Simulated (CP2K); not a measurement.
# C3H6O2 (propionic acid), step by step

Aim: a geometry optimisation (singlet C3H6O2, MNDO), then energy and gradient (triplet C3H6O2, MNDO), then a geometry optimisation (triplet C3H6O2, MNDO) of C3H6O2. 

The results are computed with CP2K 2026.2.

3 further runs of the same task are left out: 3 set aside as unsound or not needed.

**Measured values to compare with.**

CRC Handbook of Chemistry and Physics quotes, for the gas at 298.15 K: heat of formation -108.9 kcal/mol.

The runs below are set against these values where they give the same quantity.

## (1) Starting point

C3H6O2 has 11 atoms, charge 0, and is taken as a singlet. As SMILES, `CCC(=O)O`. The shape is that of a GFN2-xTB optimisation. This is one conformer, not always the lowest. The run starts from this shape.

Bond lengths: C1–C2 1.522 Å, C2–C3 1.507 Å, C3–O4 1.200 Å, C3–O5 1.343 Å, C1–H6 1.087 Å, C1–H7 1.087 Å, C1–H8 1.087 Å, C2–H9 1.092 Å, C2–H10 1.092 Å, O5–H11 0.970 Å. Some angles: C1–C2–C3 112.0°, C2–C3–O4 126.3°, C2–C3–O5 111.4°, O4–C3–O5 122.3°, C1–C2–H9 111.1°, C1–C2–H10 111.1°, C3–C2–H9 107.6°, C3–C2–H10 107.6°, C2–C1–H6 110.3°, C2–C1–H7 110.3°.

## (2) A geometry optimisation at MNDO (run 1)

calc.inp reads:

```
&GLOBAL
    PROJECT calc
    RUN_TYPE GEO_OPT
    PRINT_LEVEL LOW
&END GLOBAL

&FORCE_EVAL
    METHOD QUICKSTEP
    &DFT
        &QS
            METHOD MNDO
            EPS_DEFAULT 1.0E-10
            &SE
                &COULOMB
                    CUTOFF [angstrom] 50
                    RC_RANGE [angstrom] 0
                &END COULOMB
                &EXCHANGE
                    CUTOFF [angstrom] 50
                    RC_RANGE [angstrom] 0
                &END EXCHANGE
            &END SE
        &END QS
        &POISSON
            PERIODIC NONE
            POISSON_SOLVER ANALYTIC
        &END POISSON
        &SCF
            SCF_GUESS ATOMIC
            EPS_SCF 1.0E-07
            MAX_SCF 80
            ADDED_MOS 2
            &DIAGONALIZATION
                ALGORITHM STANDARD
            &END DIAGONALIZATION
            &MIXING
                METHOD DIRECT_P_MIXING
                ALPHA 0.4
            &END MIXING
        &END SCF
        &PRINT
            &MOMENTS
                PERIODIC F
                REFERENCE COM
                MAX_MOMENT 1
            &END MOMENTS
            &MULLIKEN OFF
            &END MULLIKEN
            &HIRSHFELD OFF
            &END HIRSHFELD
        &END PRINT
    &END DFT
    &SUBSYS
        &CELL
            ABC 15.1 16 15
            PERIODIC NONE
        &END CELL
        &COORD
            C     -0.784460     1.130890     0.550180
            C      0.348940     0.117770     0.485910
            C      0.225970    -0.792170    -0.709560
            O     -0.638220    -0.759470    -1.540930
            O      1.229310    -1.683930    -0.750910
            H     -1.741980     0.621630     0.619240
            H     -0.793990     1.742950    -0.348060
            H     -0.665230     1.777020     1.415980
            H      1.318680     0.616590     0.423750
            H      0.365480    -0.510430     1.379360
            H      1.135500    -2.260860    -1.524970
        &END COORD
        &TOPOLOGY
            &CENTER_COORDINATES
            &END CENTER_COORDINATES
        &END TOPOLOGY
    &END SUBSYS
&END FORCE_EVAL

&MOTION
    &GEO_OPT
        OPTIMIZER LBFGS
        MAX_ITER 100
        MAX_FORCE 4.5E-04
        RMS_FORCE 3.0E-04
    &END GEO_OPT
    &PRINT
        &TRAJECTORY
            &EACH
                GEO_OPT 1
            &END EACH
        &END TRAJECTORY
        &FORCES ON
            &EACH
                GEO_OPT 1
            &END EACH
        &END FORCES
        &RESTART OFF
        &END RESTART
        &RESTART_HISTORY OFF
        &END RESTART_HISTORY
    &END PRINT
&END MOTION
```

Started as:

```sh
OMP_NUM_THREADS=1 cp2k.psmp -i calc.inp -o calc.out
```

The program printed:

```text
CP2K| version string:                                       CP2K version 2026.2
[...]
 GLOBAL| Method name                                                        CP2K
[...]
 GLOBAL| Run type                                                        GEO_OPT
[...]
                             - Atoms:                                         11
[...]
                             - Spherical basis functions:                     26
[...]
 Number of electrons:                                                         30
[...]
     1 P_Mix/Diag. 0.40E+00    0.0     0.74276615       -32.1847869153 -3.22E+01
[...]
  *** SCF run converged in    18 steps ***
[...]
 ENERGY| Total FORCE_EVAL ( QS ) energy [hartree]            -40.937116526307982
[...]
 OPT| Step number                                                              1
[...]
 OPT| Total energy [hartree]                                      -40.9408436853
[...]
 OPT| Step number                                                             22
[...]
 OPT| Total energy [hartree]                                      -40.9465592174
[...]
    10 DIIS/Diag.  0.36E-07    0.0     0.00000003       -40.9465607577 -2.42E-13
  *** SCF run converged in    10 steps ***
  Core-core repulsion energy [eV]:                           2335.49616882044165
  Core Hamiltonian energy [eV]:                             -1785.75190928633424
  Two-electron integral energy [eV]:                        -3327.91368383587314
  Electronic energy [eV]:                                   -3449.70875120427081
  Total energy [eV]:                                        -1114.21258238382916
  Atomic reference energy [eV]:                              1109.62954279898054
  Heat of formation [kcal/mol]:                              -105.68741193548642
[...]
 ENERGY| Total FORCE_EVAL ( QS ) energy [hartree]            -40.946560757709186
[...]
```

It took 0.91 s on 1 thread of Arm Neoverse V1, shared host.

The path in brief:

| step | energy from the first frame kept (eV) | largest force (eV/Å) |
| --- | --- | --- |
| 1 | 0.0000 | 2.5007 |
| 2 | -0.0357 | 1.0321 |
| 3 | -0.0712 | 0.8505 |
| 4 | -0.0951 | 0.8362 |
| 5 | -0.1209 | 0.6082 |
| 6 | -0.1291 | 0.7888 |
| 7 | -0.1364 | 0.2667 |
| 8 | -0.1406 | 0.2025 |
| 9 | -0.1431 | 0.1788 |
| 10 | -0.1446 | 0.3788 |
| 11 | -0.1462 | 0.1831 |
| 12 | -0.1482 | 0.1544 |
| 13 | -0.1499 | 0.1786 |
| 14 | -0.1515 | 0.2240 |
| 15 | -0.1528 | 0.1796 |
| 16 | -0.1535 | 0.0954 |
| 17 | -0.1544 | 0.0687 |
| 18 | -0.1547 | 0.1726 |
| 19 | -0.1550 | 0.0930 |
| 20 | -0.1553 | 0.0409 |
| 21 | -0.1554 | 0.0346 |
| 22 | -0.1555 | 0.0642 |
| 23 | -0.1556 | 0.0200 |
| 24 | -0.1556 | 0.0200 |

After the run. Bond lengths: C1–C2 1.531 Å, C2–C3 1.530 Å, C3–O4 1.231 Å, C3–O5 1.360 Å, C1–H6 1.108 Å, C1–H7 1.108 Å, C1–H8 1.110 Å, C2–H9 1.115 Å, C2–H10 1.115 Å, O5–H11 0.949 Å. Some angles: C1–C2–C3 115.7°, C2–C3–O4 128.0°, C2–C3–O5 113.7°, O4–C3–O5 118.3°, C1–C2–H9 108.9°, C1–C2–H10 108.9°, C3–C2–H9 108.2°, C3–C2–H10 108.2°, C2–C1–H6 111.9°, C2–C1–H7 112.0°.

## (3) The triplet: energy and forces at MNDO (run 2)

molecule.inp reads:

```
&GLOBAL
  PROJECT molecule
  RUN_TYPE ENERGY_FORCE
  PRINT_LEVEL MEDIUM
&END GLOBAL

&FORCE_EVAL
  METHOD Quickstep
  &DFT
    MULTIPLICITY 3
    SPIN_POLARIZED T
    &QS
      METHOD MNDO
      EPS_DEFAULT 1.0E-10
      &SE
        &COULOMB
          CUTOFF [angstrom] 50
          RC_RANGE [angstrom] 0
        &END COULOMB
        &EXCHANGE
          CUTOFF [angstrom] 50
          RC_RANGE [angstrom] 0
        &END EXCHANGE
      &END SE
    &END QS
    &POISSON
      PERIODIC NONE
      POISSON_SOLVER ANALYTIC
    &END POISSON
    &SCF
      SCF_GUESS ATOMIC
      EPS_SCF 1.0E-07
      MAX_SCF 100
      ADDED_MOS 4
      &DIAGONALIZATION
        ALGORITHM STANDARD
      &END DIAGONALIZATION
      &MIXING
        METHOD DIRECT_P_MIXING
        ALPHA 0.4
      &END MIXING
    &END SCF
    &PRINT
      &MOMENTS
        PERIODIC F
        REFERENCE COM
        MAX_MOMENT 1
      &END MOMENTS
      &MO ON
        ENERGIES T
        OCCUPATION_NUMBERS T
        NDIGITS 6
        &EACH
          QS_SCF 0
        &END EACH
        ADD_LAST NUMERIC
      &END MO
      &HIRSHFELD OFF
      &END HIRSHFELD
    &END PRINT
  &END DFT
  &SUBSYS
    &CELL
      ABC 15.1 16.2 15.1
      PERIODIC NONE
    &END CELL
    &COORD
      C      6.965432     9.401469     8.134437
      C      8.084360     8.361939     8.024504
      C      7.996739     7.417368     6.824247
      O      7.143072     7.394284     5.938304
      O      9.006655     6.508577     6.769314
      H      5.969221     8.927800     8.240633
      H      6.937573    10.075301     7.255120
      H      7.135843    10.029826     9.033348
      H      9.064705     8.890730     7.980127
      H      8.095741     7.745263     8.953064
      H      8.978809     5.908551     6.034116
    &END COORD
    &TOPOLOGY
      &CENTER_COORDINATES
      &END CENTER_COORDINATES
    &END TOPOLOGY
  &END SUBSYS
  &PRINT
    &FORCES ON
    &END FORCES
  &END PRINT
&END FORCE_EVAL
```

Started as:

```sh
OMP_NUM_THREADS=1 cp2k.psmp -i molecule.inp -o molecule.out
```

The program printed:

```text
CP2K| version string:                                       CP2K version 2026.2
[...]
 GLOBAL| Method name                                                        CP2K
[...]
 GLOBAL| Run type                                                   ENERGY_FORCE
[...]
                             - Atoms:                                         11
[...]
                             - Spherical basis functions:                     26
[...]
 Number of electrons:                                                         16
[...]
     1 P_Mix/Diag. 0.40E+00    0.0     0.37748033       -32.3232465532 -3.23E+01
[...]
   100 DIIS/Diag.  0.11E-08    0.0     1.5835E-09       -40.8024333119  2.67E-09
  *** SCF run converged in   100 steps ***
  Core-core repulsion energy [eV]:                           2335.49626386307455
  Core Hamiltonian energy [eV]:                             -1762.18297890061876
  Two-electron integral energy [eV]:                        -3367.20792018984139
  Electronic energy [eV]:                                   -3445.78693899553991
  Total energy [eV]:                                        -1110.29067513246514
  Atomic reference energy [eV]:                              1109.62954279898054
  Heat of formation [kcal/mol]:                               -15.24607500748266
[...]
 SE_DIPOLE| Moment [Debye]         -0.64784123       0.56700903       0.01709310
 SE_DIPOLE| Derivative [a.u.]       0.00000000       0.00000000       0.00000000
 ENERGY| Total FORCE_EVAL ( QS ) energy [hartree]            -40.802433311930017
[...]
```

It took 0.52 s on 1 thread of Arm Neoverse V1, shared host.

## (4) The triplet: a structure relaxation at MNDO (run 3)

job.inp reads:

```
&GLOBAL
  PROJECT job
  RUN_TYPE GEO_OPT
  PRINT_LEVEL LOW
&END GLOBAL

&FORCE_EVAL
  METHOD QUICKSTEP
  &DFT
    CHARGE 0
    MULTIPLICITY 3
    UKS T
    &QS
      METHOD MNDO
      EPS_DEFAULT 1.0E-10
      &SE
        &COULOMB
          CUTOFF [angstrom] 50
          RC_RANGE [angstrom] 0
        &END COULOMB
        &EXCHANGE
          CUTOFF [angstrom] 50
          RC_RANGE [angstrom] 0
        &END EXCHANGE
      &END SE
    &END QS
    &POISSON
      PERIODIC NONE
      POISSON_SOLVER ANALYTIC
    &END POISSON
    &SCF
      SCF_GUESS ATOMIC
      EPS_SCF 1.0E-07
      MAX_SCF 100
      ADDED_MOS 4
      &DIAGONALIZATION
        ALGORITHM STANDARD
      &END DIAGONALIZATION
      &MIXING
        METHOD DIRECT_P_MIXING
        ALPHA 0.4
      &END MIXING
    &END SCF
    &PRINT
      &MOMENTS
        PERIODIC F
        REFERENCE COM
        MAX_MOMENT 1
      &END MOMENTS
      &MULLIKEN OFF
      &END MULLIKEN
      &HIRSHFELD OFF
      &END HIRSHFELD
    &END PRINT
  &END DFT
  &SUBSYS
    &CELL
      ABC [angstrom] 15.1 16.2 15.1
      PERIODIC NONE
    &END CELL
    &COORD
      C      6.965432     9.401469     8.134437
      C      8.084360     8.361939     8.024504
      C      7.996739     7.417368     6.824247
      O      7.143072     7.394284     5.938304
      O      9.006655     6.508577     6.769314
      H      5.969221     8.927800     8.240633
      H      6.937573    10.075301     7.255120
      H      7.135843    10.029826     9.033348
      H      9.064705     8.890730     7.980127
      H      8.095741     7.745263     8.953064
      H      8.978809     5.908551     6.034116
    &END COORD
    &TOPOLOGY
      &CENTER_COORDINATES
      &END CENTER_COORDINATES
    &END TOPOLOGY
  &END SUBSYS
&END FORCE_EVAL

&MOTION
  &GEO_OPT
    OPTIMIZER LBFGS
    MAX_ITER 100
    MAX_FORCE 4.5E-04
    RMS_FORCE 3.0E-04
  &END GEO_OPT
  &PRINT
    &TRAJECTORY
      &EACH
        GEO_OPT 1
      &END EACH
    &END TRAJECTORY
    &FORCES ON
      &EACH
        GEO_OPT 1
      &END EACH
    &END FORCES
    &RESTART OFF
    &END RESTART
    &RESTART_HISTORY OFF
    &END RESTART_HISTORY
  &END PRINT
&END MOTION
```

Started as:

```sh
OMP_NUM_THREADS=1 cp2k.psmp -i job.inp -o job.out
```

The program printed:

```text
CP2K| version string:                                       CP2K version 2026.2
 CP2K| Input file name                                                   job.inp

[... 94 lines left out ...]
  Step     Update method      Time    Convergence         Total energy    Change
[... 111 lines left out ...]
 SE_DIPOLE| Dipole type                                             non-periodic
[... 27 lines left out ...]
  Step     Update method      Time    Convergence         Total energy    Change
[... 118 lines left out ...]
 *  \___/     SCF run NOT converged. To continue the calculation regardless,   *
 *    |             please set the keyword IGNORE_CONVERGENCE_FAILURE.         *
[... 18 lines left out ...]
Backtrace for this error:
#0  0x45492e35f957 in ???
#1  0x45494ec14cac in __pthread_kill_implementation
#2  0x45494ebbbfb7 in raise
#3  0x45494eba5d37 in abort
#4  0x45492ea32d83 in ???
#5  0x45492ea34297 in ???
#6  0x45492f9099ab in ???
#7  0x45492f913c7b in ???
#8  0x45492f78555b in ???
#9  0x45492e614d13 in ???
#10  0x45492e40a0cf in ???
#11  0x45492fedf98b in ???
#12  0x45492fecc777 in ???
#13  0x45492fedabc3 in ???
#14  0x45492fecb537 in ???
#15  0x45492feded83 in ???
#16  0x45492ece6f57 in ???
#17  0x45492ece9d0b in ???
#18  0x45492e400db3 in ???
#19  0x45492e3fef13 in ???
#20  0x45494eba6573 in __libc_start_call_main
#21  0x45494eba6657 in __libc_start_main_impl
#22  0x45492e3ff06f in ???
#23  0xffffffffffffffff in ???
```

Run time: 0.78 s. Hardware: 1 thread of Arm Neoverse V1, shared host.

No converged result was reached.

## (5) What came out

| quantity | value |
| --- | --- |
| run 1, MNDO: total energy at the end | -40.94656 Eh |
| run 1, MNDO: dipole moment | 1.64 D |
| run 1, MNDO: heat of formation | -105.7 kcal/mol |
| triplet, run 2: total energy | -40.80243 Eh |
| triplet, run 2: dipole moment | 0.86 D |
| triplet, run 2: HOMO energy (highest over α and β) | -8.26 eV |
| triplet, run 2: LUMO energy (lowest over α and β) | -3.01 eV |
| triplet, run 2: heat of formation at this unrelaxed shape | -15.2 kcal/mol |
| triplet, run 2: largest force on an atom | 13.346 eV/Å |
| triplet, run 3 | no result (not converged) |

**Reading.** The optimisation (run 1, MNDO) took 23 steps. The measured heat of formation at 298 K is -108.9 kcal/mol (CRC Handbook of Chemistry and Physics); the method is off by +3.2 kcal/mol. 1 of the 3 runs did not end normally.
